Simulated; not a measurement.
# B₂+ (doublet): correlated methods under varied settings, part 2 of 2

Gaussian basis; the settings change from run to run. The steps go on from the part before.

## 7. CCSDT(Q)/B on ROHF/6-31G*

in.yaml

```yaml
crystal:
  periodic: [false, false, false]
  atoms:
    - {symbol: B, position_ang: [0.000000, 0.000000, 0.000000]}
    - {symbol: B, position_ang: [0.000000, 0.000000, 1.561787]}
basis:
  gaussian: {orbitals: "6-31G*"}
total_charge: 1
magnetization: {spin_polarized: false, initial_magnetization: 1}
hamiltonian: {pseudopotentials: {relativity: scalar}}
correlation: {method: ccsdt_q_b, electrons: all}
scf: {lower_state_search: full}
```

Launch:

```
dft run in.yaml --threads 1 --pin off --events-out ev --progress --plain --max-ram 2393MiB
```

Output, cut to the lines that bear on the results:

```text
Functional definition: HF
  name "HF"
  cite "Fock, Z. Phys. 61, 126 (1930) doi:10.1007/BF01340294"
  parent pbe
[...]
483 factors; integrals over basis functions are off by at most 2.4e-7 eV
[...]
mean field -1326.88305736 eV, -48.7620529644 hartree, gradient 3.1e-6 eV, S^2 0.750000; 21 other end points of the search recorded, 0 dependent functions left out
[...]
determinant -1326.88305736 eV, -48.7620529644 hartree, with singles and doubles -1330.86962368 eV, -48.9085565745 hartree
determinant -1326.81576347 eV, -48.7595799596 hartree, with singles and doubles -1330.70754895 eV, -48.9026004379 hartree
determinant -1326.80715474 eV, -48.7592635945 hartree, with singles and doubles -1330.70617939 eV, -48.9025501077 hartree
determinant -1326.68927942 eV, -48.7549317563 hartree, with singles and doubles -1331.44566049 eV, -48.9297255367 hartree
[...]
determinant -1326.88305736 eV, -48.7620529644 hartree, with singles and doubles -1330.81095214 eV, -48.9064004352 hartree
determinant -1326.81576347 eV, -48.7595799596 hartree, with singles and doubles -1330.66160338 eV, -48.9009119695 hartree
determinant -1326.80715474 eV, -48.7592635945 hartree, with singles and doubles -1330.65678967 eV, -48.9007350688 hartree
determinant -1326.68927942 eV, -48.7549317563 hartree, with singles and doubles -1331.44371362 eV, -48.9296539907 hartree
unrestricted determinant -1328.87854303 eV, -48.8353857102 hartree, S^2 1.6876
reference -1326.68927942 eV, -48.7549317563 hartree; 5, 4 occupied and 25, 26 virtual orbitals, 483 factors
second order -3.56726545 eV of doubles, -0.03553623 eV of singles
cycle   1  -4.75445708 eV  change   -2.3e-5 eV  update   6.7e-2
[...]
cycle  19  -5.12552741 eV  change    2.3e-7 eV  update   9.1e-8
perturbative correction -0.01873675 eV, -0.0006885630 hartree
WARN: these amplitudes may be one of several solutions (largest doubles amplitude 0.43, level shift 1.55 eV)
Total energy: -1331.83354358 eV, -48.9439799773 hartree
Relativity: scalar
```

It took 24 s on 1 thread of Intel Xeon at 2.50GHz, shared host.

From the report: correlation -5.1443 eV; T1 0.030; largest double amplitude 0.43. The report flags that the cluster equations may have other roots.

## 8. BCCD(T) on UHF/STO-3G

in.yaml

```yaml
crystal:
  periodic: [false, false, false]
  atoms:
    - {symbol: B, position_ang: [0.000000, 0.000000, 0.000000]}
    - {symbol: B, position_ang: [0.000000, 0.000000, 1.561787]}
basis:
  gaussian: {orbitals: STO-3G}
total_charge: 1
magnetization: {spin_polarized: true, initial_magnetization: 1}
hamiltonian: {pseudopotentials: {relativity: none}}
correlation: {method: bccd_t, electrons: valence}
```

The command is unchanged.

Output, cut to the lines that bear on the results:

```text
Functional definition: HF
  name "HF"
  cite "Fock, Z. Phys. 61, 126 (1930) doi:10.1007/BF01340294"
  parent pbe
[...]
126 factors; integrals over basis functions are off by at most 2.5e-4 eV
[...]
mean field -1311.95341171 eV, -48.2133986063 hartree, gradient 2.0e-6 eV, S^2 1.693125; 28 other end points of the search recorded, 0 dependent functions left out
determinant -1311.95341171 eV, -48.2133986063 hartree, with singles and doubles -1313.51191495 eV, -48.2706725442 hartree
determinant -1311.05184744 eV, -48.1802667306 hartree, with singles and doubles -1312.77459673 eV, -48.2435765994 hartree
determinant -1310.69877566 eV, -48.1672915818 hartree, with singles and doubles -1312.79087286 eV, -48.2441747358 hartree
determinant -1309.76117780 eV, -48.1328354960 hartree, with singles and doubles -1312.51434146 eV, -48.2340123946 hartree
[...]
determinant -1309.19337824 eV, -48.1119692473 hartree, with singles and doubles -1312.11289982 eV, -48.2192596862 hartree
determinant -1308.78943208 eV, -48.0971244996 hartree, with singles and doubles -1311.18710011 eV, -48.1852371745 hartree
determinant -1308.52154310 eV, -48.0872797610 hartree, with singles and doubles -1311.96533369 eV, -48.2138367309 hartree
2 core orbitals not correlated: weight in the atoms' cores, before any rotation towards them, 1.000 or more for the frozen orbitals, at most 0.000 for the correlated occupied ones
reference -1311.95341171 eV, -48.2133986063 hartree; 3, 2 occupied and 5, 6 virtual orbitals, 126 factors
second order -0.74815946 eV of doubles, -0.00000000 eV of singles
cycle   1  -1.58249144 eV  change   -2.4e-2 eV  update   1.5e-2
[...]
cycle  19  -1.60268366 eV  change   -5.2e-6 eV  update   1.2e-6
perturbative correction -0.08241580 eV, -0.0030287248 hartree
WARN: the results are in doubt because among natural orbitals full CI differs from the method by -0.146 eV
Total energy: -1313.63851117 eV, -48.2753248693 hartree
In doubt: among natural orbitals full CI differs from the method by -0.146 eV
```

It took 1.8 s on 1 thread of Intel Xeon at 2.50GHz, shared host.

From the report: ⟨S²⟩ of the determinant 1.693 (pure doublet: 0.75); correlation -1.6851 eV; largest double amplitude 0.23. The determinant is far from a pure spin state, so its energy mixes those of several spin states (harmless only where they are near-degenerate, as at dissociation). Mind the lines of doubt at the end of the log.

## 9. CCSD(T) on ROHF/cc-pVTZ

in.yaml

```yaml
crystal:
  periodic: [false, false, false]
  atoms:
    - {symbol: B, position_ang: [0.000000, 0.000000, 0.000000]}
    - {symbol: B, position_ang: [0.000000, 0.000000, 1.561787]}
basis:
  gaussian: {orbitals: cc-pVTZ}
total_charge: 1
magnetization: {spin_polarized: false, initial_magnetization: 1}
hamiltonian: {pseudopotentials: {relativity: none}}
correlation: {method: ccsd_t, electrons: all}
accuracy: high
scf: {lower_state_search: off}
```

The command is unchanged.

Output, cut to the lines that bear on the results:

```text
Functional definition: HF
  name "HF"
  cite "Fock, Z. Phys. 61, 126 (1930) doi:10.1007/BF01340294"
  parent pbe
[...]
846 factors; integrals over basis functions are off by at most 3.4e-9 eV
[...]
mean field -1326.62218396 eV, -48.7524660438 hartree, gradient 3.0e-8 eV, S^2 0.750000; 0 other end points of the search recorded, 0 dependent functions left out
reference -1326.62218396 eV, -48.7524660438 hartree; 5, 4 occupied and 55, 56 virtual orbitals, 846 factors
second order -4.20247767 eV of doubles, -0.04702440 eV of singles
cycle   1  -4.67373220 eV  change   -6.6e-1 eV  update   1.1e-1
[...]
cycle  27  -5.31988203 eV  change   4.5e-10 eV  update  3.0e-10
perturbative correction -0.39321717 eV, -0.0144504645 hartree
WARN: these amplitudes may be one of several solutions (largest doubles amplitude 0.38, level shift 1.21 eV)
Total energy: -1332.33528317 eV, -48.9624185672 hartree
Checks for a lower state left out: stability, starts, cluster_reference, orbital_swaps, neighbouring_geometries, increment
```

It took 7.5 s on 1 thread of Intel Xeon at 2.50GHz, shared host; peak memory 0.29 GiB.

From the report: correlation -5.7131 eV; T1 0.032; largest double amplitude 0.38. The report flags that the cluster equations may have other roots.

## 10. BCCD(T) on ROHF/pcseg-2

in.yaml

```yaml
crystal:
  periodic: [false, false, false]
  atoms:
    - {symbol: B, position_ang: [0.000000, 0.000000, 0.000000]}
    - {symbol: B, position_ang: [0.000000, 0.000000, 1.561787]}
basis:
  gaussian: {orbitals: pcseg-2}
total_charge: 1
magnetization: {spin_polarized: false, initial_magnetization: 1}
correlation: {method: bccd_t, electrons: valence}
accuracy: high
output: {forces: true}
```

Same command.

Output, cut to the lines that bear on the results:

```text
Functional definition: HF
  name "HF"
  cite "Fock, Z. Phys. 61, 126 (1930) doi:10.1007/BF01340294"
  parent pbe
[...]
852 factors; integrals over basis functions are off by at most 2.9e-9 eV
[...]
mean field -1326.68668189 eV, -48.7548362990 hartree, gradient 7.6e-8 eV, S^2 0.750000; 15 other end points of the search recorded, 0 dependent functions left out
[...]
determinant -1326.68668189 eV, -48.7548362990 hartree, with singles and doubles -1330.65656183 eV, -48.9007266957 hartree
determinant -1326.58437986 eV, -48.7510767688 hartree, with singles and doubles -1330.50121803 eV, -48.8950179164 hartree
determinant -1326.50122469 eV, -48.7480208725 hartree, with singles and doubles -1331.22465086 eV, -48.9216035826 hartree
determinant -1325.26193356 eV, -48.7024777636 hartree, with singles and doubles -1329.19397898 eV, -48.8469777675 hartree
[...]
unrestricted determinant -1328.70611114 eV, -48.8290489550 hartree, S^2 1.6915
2 core orbitals not correlated: weight in the atoms' cores, before any rotation towards them, 1.000 or more for the frozen orbitals, at most 0.000 for the correlated occupied ones
reference -1326.50122469 eV, -48.7480208725 hartree; 3, 2 occupied and 55, 56 virtual orbitals, 852 factors
second order -3.57614712 eV of doubles, -0.04422050 eV of singles
cycle   1  -4.67797514 eV  change    4.3e-2 eV  update   1.5e-2
[...]
cycle  72  -4.68211626 eV  change  -1.1e-10 eV  update  3.7e-10
perturbative correction -0.38419876 eV, -0.0141190440 hartree
WARN: these amplitudes may be one of several solutions (largest doubles amplitude 0.39, level shift 1.14 eV)
[...]
Total energy: -1331.56753971 eV, -48.9342045155 hartree
Atom 0 at     0.000000     0.000000     0.000000 Å, force    -0.000000     0.000000    -3.713979 eV/Å
Atom 1 at     0.000000     0.000000     1.561787 Å, force     0.000000    -0.000000     3.713979 eV/Å
Dipole moment:     0.000000     0.000000     0.000000 e Å
```

Wall time 66 s (1 thread of Intel Xeon at 2.50GHz, shared host); peak memory 0.56 GiB.

From the report: correlation -5.0663 eV; largest double amplitude 0.39. The report flags that the cluster equations may have other roots.

## 11. The runs in one table

 † marks a result that the program doubts.

| level | correlated | functions | energy (eV) | time |
| --- | --- | --- | --- | --- |
| CCSD on ROHF/def2-SVPD † | valence | 40 | -1329.4930 | 9 s |
| CISD/6-31G* (beside a point charge, relativity set) | outside noble gas | 30 | -1327.9398 | 2.8 s |
| BCCD on UHF/cc-pVTZ † | valence | 60 | -1331.4552 | 34 s |
| CISD/6-31G* | outside noble gas | 30 | -1330.3026 | 2 s |
| CCSD on UHF/def2-SVPD † | valence | 40 | -1329.5674 | 5.5 s |
| CCSDT(Q)/B on ROHF/6-31G* (relativity set) † | all | 30 | -1331.8335 | 24 s |
| BCCD(T) on UHF/STO-3G † | valence | 10 | -1313.6385 | 1.8 s |
| CCSD(T) on ROHF/cc-pVTZ † | all | 60 | -1332.3353 | 7.5 s |
| BCCD(T) on ROHF/pcseg-2 † | valence | 60 | -1331.5675 | 66 s |

## 12. Outcome

What follows sums up all 2 parts.

| quantity | value |
| --- | --- |
| runs | 9 |
| quickest | BCCD(T) on UHF/STO-3G †, 1.8 s |
| slowest | BCCD(T) on ROHF/pcseg-2 †, 66 s |

Total energies in different bases, with other cores or another treatment of relativity can't be set against each other. BCCD(T) on ROHF/pcseg-2 † took 37 times as long as BCCD(T) on UHF/STO-3G †; the jobs differ in more than the method.
